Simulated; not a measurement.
# CH₄ (triplet): the correlation ladder at distance H1–H2 along a hydrogen transfer = 0.954 Å, cc-pVDZ, part 2 of 2

Gaussian basis; cc-pVDZ, core rule «outside noble gas», up to 1 orbitals frozen. Earlier steps stand in the parts before.

## Step 15: CASSCF and NEVPT2, 8 electrons in 8 orbitals

in.yaml reads:

```yaml
crystal:
  periodic: [false, false, false]
  atoms:
    - {symbol: H, position_ang: [-1.972619, 0.000000, 0.000000]}
    - {symbol: H, position_ang: [-1.018619, 0.000000, 0.000000]}
    - {symbol: C, position_ang: [0.155381, 0.000000, 0.000000]}
    - {symbol: H, position_ang: [0.569849, 0.000000, 0.996161]}
    - {symbol: H, position_ang: [0.569850, 0.000000, -0.996161]}
basis:
  gaussian: {orbitals: cc-pVDZ}
magnetization: {spin_polarized: false, initial_magnetization: 2}
correlation: {method: sc_nevpt2, electrons: outside_noble_gas, active_space: {window: {electrons: 8, orbitals: 8}, shells: [{species: C, l: s, shell: 2}, {species: C, l: p, shell: 2}, {species: H, l: s, shell: 1}]}}
```

Run with:

```console
$ dft run in.yaml --threads 1 --pin off --events-out ev --progress --plain --max-ram 2764MiB --backend cpu
```

Log:

```text
Functional definition: HF
  name "HF"
  cite "Fock, Z. Phys. 61, 126 (1930) doi:10.1007/BF01340294"
  parent pbe
  exchange = exact_x
  correlation = 0
593 factors; integrals over basis functions are off by at most 2.0e-7 eV
mean field evaluation 1: about -1088.1435 eV, gradient 1.2e1 eV
mean field evaluation 2: about -1088.1434 eV, gradient 1.2e1 eV
mean field evaluation 4: about -1088.8066 eV, gradient 1.6e0 eV
mean field evaluation 8: about -1088.8323 eV, gradient 3.2e-3 eV
mean field -1088.83225361 eV, -40.0138472833 hartree, gradient 3.2e-6 eV, S^2 2.000000; 0 other end points of the search recorded, 0 dependent functions left out
reference -1088.83225361 eV, -40.0138472833 hartree; 6, 4 occupied and 28, 30 virtual orbitals, 593 factors
state -1090.65775164 eV, -40.0809330983 hartree
state -1090.65775164 eV, -40.0809330983 hartree; corrected -1092.93105463 eV, -40.1644754423 hartree
Total energy: -1092.93105463 eV, -40.1644754423 hartree
Checks for a lower state left out: starts, orbital_swaps
```

It took 1.7 s on 1 thread of AMD EPYC 7R13, shared host.

From the report: 1,250 determinants; active occupations 1.98, 1.98, 1.97, 1.00, 1.00, 0.03, 0.02, 0.02.

## Step 16: Full CI

in.yaml: that of step 15 with these lines changed.

```diff
@@ -11,2 +11,2 @@
 magnetization: {spin_polarized: false, initial_magnetization: 2}
-correlation: {method: sc_nevpt2, electrons: outside_noble_gas, active_space: {window: {electrons: 8, orbitals: 8}, shells: [{species: C, l: s, shell: 2}, {species: C, l: p, shell: 2}, {species: H, l: s, shell: 1}]}}
+correlation: {method: fci, electrons: outside_noble_gas}
```

Run with:

```console
$ dft run in.yaml --threads 5 --pin off --events-out ev --progress --plain --max-ram 82944MiB --backend cuda --devices 0, --max-vram 75GiB
```

Log:

```text
Functional definition: HF
  name "HF"
  cite "Fock, Z. Phys. 61, 126 (1930) doi:10.1007/BF01340294"
  parent pbe
  exchange = exact_x
  correlation = 0
593 factors; integrals over basis functions are off by at most 2.0e-7 eV
mean field evaluation 1: about -1088.1435 eV, gradient 1.2e1 eV
mean field evaluation 2: about -1088.1434 eV, gradient 1.2e1 eV
mean field evaluation 4: about -1088.8067 eV, gradient 1.6e0 eV
mean field evaluation 8: about -1088.8323 eV, gradient 3.2e-3 eV
mean field -1088.83225361 eV, -40.0138472833 hartree, gradient 3.2e-6 eV, S^2 2.000000; 0 other end points of the search recorded, 0 dependent functions left out
mean field evaluation 16: about -1089.1296 eV, gradient 1.5e0 eV
1 core orbitals not correlated: weight in the atoms' cores, before any rotation towards them, 1.000 or more for the frozen orbitals, at most 0.000 for the correlated occupied ones
reference -1088.83225361 eV, -40.0138472833 hartree; 5, 3 occupied and 28, 30 virtual orbitals, 593 factors
state -1093.62192627 eV, -40.1898645070 hartree
Total energy: -1093.62192627 eV, -40.1898645070 hartree
```

Run time: 19 s. Hardware: 1 × H100 with 5 threads of AMD EPYC 7R13, shared host; peak host memory 0.86 GiB.

From the report: 418,187,200 determinants, symmetry B1.

## Step 17: Natural occupations

Natural occupations of the FCI state about the gap (report; correlated orbitals 1 to 10): 1.966, 1.958, 1.953, 0.996, 0.990, 0.026, 0.025, 0.021, 0.009, 0.009. The count of effectively unpaired electrons, Σ n²(2 − n)², is 2.03; a single determinant of this spin has 2.

## Step 18: All levels against the top one

The yardstick is full CI for this spin, exact in this basis with these frozen cores. Rows without a time come out of other runs: HF, MP2 and CCSD of CCSD(T), CCSDT of CCSDT(Q), CASSCF and MRCISD of the multireference runs.

Differences are taken before rounding.

| method | energy from the lowest RHF (meV) | from FCI (meV) | time |
| --- | --- | --- | --- |
| RHF | 0.0 | +4789.7 |  |
| UHF | -331.2 | +4458.5 |  |
| RMP2 | -3997.0 | +792.7 |  |
| UMP2 | -3970.8 | +818.8 |  |
| CISD | -4497.0 | +292.6 | 0.76 s |
| RCCSD | -4683.5 | +106.2 |  |
| UCCSD | -4689.2 | +100.5 |  |
| RCCSD(T) | -4772.0 | +17.7 | 0.58 s |
| UCCSD(T) | -4772.2 | +17.5 | 0.52 s |
| BCCD(T) | -4771.7 | +18.0 | 0.73 s |
| RCCSDT | -4785.3 | +4.4 |  |
| UCCSDT | -4786.2 | +3.4 |  |
| CISDTQ | -4783.5 | +6.2 | 2.3 s (GPU) |
| RCCSDT(Q) | -4789.3 | +0.3 | 4.9 s |
| UCCSDT(Q) | -4790.0 | -0.3 | 4.5 s |
| RCCSDTQ | -4789.6 | +0.1 | 7.5 s (GPU) |
| UCCSDTQ | -4790.3 | -0.6 | 7.5 s (GPU) |
| CASSCF pair | -649.5 | +4140.2 |  |
| NEVPT2 pair | -4014.6 | +775.1 | 0.24 s |
| MRCISD pair | -4547.4 | +242.2 |  |
| MRCISD+Q pair | -4778.1 | +11.6 | 0.52 s |
| CASSCF valence | -1825.5 | +2964.2 |  |
| NEVPT2 valence | -4098.8 | +690.9 | 1.7 s |
| MRCISD valence | -4662.3 | +127.4 |  |
| MRCISD+Q valence | -4780.0 | +9.6 | 2.4 s |
| FCI | -4789.7 | 0 | 19 s (GPU) |

Some runs used a GPU and others CPU threads alone; cost is compared among the CPU runs only.

Among the levels timed on like hardware, those that no quicker one beats, quickest first: NEVPT2 pair (0.24 s, +775.1 meV); MRCISD+Q pair (0.52 s, +11.6 meV); MRCISD+Q valence (2.4 s, +9.6 meV); UCCSDT(Q) (4.5 s, -0.3 meV).

## Step 19: Outcome

The summary covers parts 1 to 2.

| quantity | value |
| --- | --- |
| FCI below the RHF energy | -4.7897 eV |
| RMP2 from FCI | +792.7 meV |
| UMP2 from FCI | +818.8 meV |
| RCCSD from FCI | +106.2 meV |
| RCCSD(T) from FCI | +17.7 meV |
| UCCSD(T) from FCI | +17.5 meV |
| RCCSDT(Q) from FCI | +0.3 meV |
| UCCSDT(Q) from FCI | -0.3 meV |
| NEVPT2 pair from FCI | +775.1 meV |
| MRCISD+Q pair from FCI | +11.6 meV |
| NEVPT2 valence from FCI | +690.9 meV |
| levels within 1 kcal/mol (43 meV) | RCCSD(T), UCCSD(T), BCCD(T), RCCSDT, UCCSDT, CISDTQ, RCCSDT(Q), UCCSDT(Q), RCCSDTQ, UCCSDTQ, MRCISD+Q pair, MRCISD+Q valence |
| T1 diagnostic | 0.023 |
| effectively unpaired electrons | 2.03 |

RCCSD(T) lands +17.7 meV from the yardstick (0.4 % of the correlation energy). One determinant dominates. Of the multireference levels listed MRCISD+Q valence comes nearest in total energy (+9.6 meV), which doesn't show that its space is the better one. These misses are within one basis, not against nature; the frozen cores of restricted and unrestricted runs differ, which can shift their rows.

For cost: UCCSDT(Q) gets within 0.3 meV in 4.5 s; the quickest level in the cost chart, NEVPT2 pair, takes 0.24 s and misses by 775.1 meV.
